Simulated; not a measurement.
With plane-wave PAW LDA, ZnAu in the CsCl type structure (Pm-3m) relaxes to a = 3.096 Å. Against the elements it lies at -0.22 eV/atom, with no fitted shifts.

Electronic character: metallic (no gap).

An equation-of-state fit gives a bulk modulus of 159 GPa. The relaxed-ion elastic constants in GPa are C11 = 164, C12 = 156, C44 = 59.5. The highest mode at Γ lies at 149 cm⁻¹.

Measured, for comparison: B₀ (GPa) 131 [temperature not stated; as given in Niraj K. Nepal, Santosh Adhikari, Bimal Neupane et al., Physical review. B. (2020), arXiv:2007.11150] against 159; ΔH_f (eV/atom) -0.23 [temperature not stated; as given in Niraj K. Nepal, Santosh Adhikari, Bimal Neupane et al., Physical review. B. (2020), arXiv:2007.11150] against -0.22. The calculation is for a static lattice.

The LDA relaxation kept the symmetry of its start; of distortions, only those at the zone centre were tested. As this level gives no gap, shear constants depend on the k-mesh and smearing (Fermi–Dirac, 0.1 eV here). As this level gives no gap, phonon frequencies hold no LO–TO term and depend on the k-mesh and smearing (Fermi–Dirac, 0.1 eV here). The references are the lowest solids computed at this level, not always the standard phases. Spin–orbit coupling is left out wherever it is not named.

Potentials: the later of the program's two PAW sets.
